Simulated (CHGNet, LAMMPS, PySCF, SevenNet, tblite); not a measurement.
**How well does each level of theory give the cohesive energy of rock-salt LiCl?**

Reference value: 3.59 eV/atom (measured, static lattice: zero-point vibration energy added; as tabulated in Mejia-Rodriguez and Trickey (2018), arXiv:1807.09216).

```tsv
level (code)	value (eV/atom)	cell (Å³/atom)
EIM (LAMMPS)	3.58	16.91
GFN1-xTB (tblite)	___	14.73
CHGNet 0.3.0 (CHGNet)	___	17.03
CHGNet-r²SCAN (CHGNet)	3.61	16.46
SevenNet-0 (SevenNet)	3.11	16.94
Hartree–Fock (PySCF)	2.76 ± 0.05	18.07
MP2 (PySCF)	3.75 ± 0.1	15.74
```

Complete the blanks.


- GFN1-xTB (tblite), value (eV/atom): 4.43
- CHGNet 0.3.0 (CHGNet), value (eV/atom): 3.25

Errors against the reference: EIM -0.01 eV/atom, GFN1-xTB +0.84 eV/atom, CHGNet 0.3.0 -0.34 eV/atom, CHGNet-r²SCAN +0.02 eV/atom, SevenNet-0 -0.48 eV/atom, Hartree–Fock -0.83 eV/atom, MP2 +0.16 eV/atom.

Leaving aside EIM, GFN1-xTB, CHGNet 0.3.0, CHGNet-r²SCAN, SevenNet-0, which can be fitted to such values or carry a doubt: Closest of these to the reference: MP2 (+0.16 eV/atom). Farthest off: Hartree–Fock (-0.83 eV/atom). Of these only MP2 lands within 0.3 eV/atom.

A ± on a computed value is a rough bar: the spread of its extrapolation, a floor set from checks against published values, or a statistical error. GFN1-xTB: the free atoms are run in the same model without spin. GFN1-xTB: the method was fitted mainly to molecules. GFN1-xTB: the run uses a supercell at the zone centre in place of a k mesh. CHGNet 0.3.0, CHGNet-r²SCAN, SevenNet-0: free atoms can lie outside what these potentials were trained on. CHGNet 0.3.0: the energies of CHGNet 0.3.0 hold corrections fitted to measured formation enthalpies. Each level is taken at its own relaxed cell.

Empirical potentials (EIM) are fitted to chosen data, which need not cover the solid at hand: agreement can be built in, and what lay outside the fit can be far off. Machine-learned potentials (CHGNet 0.3.0, CHGNet-r²SCAN, SevenNet-0) are trained on DFT data, which may include these solids.

Differences are worked out from the printed values.
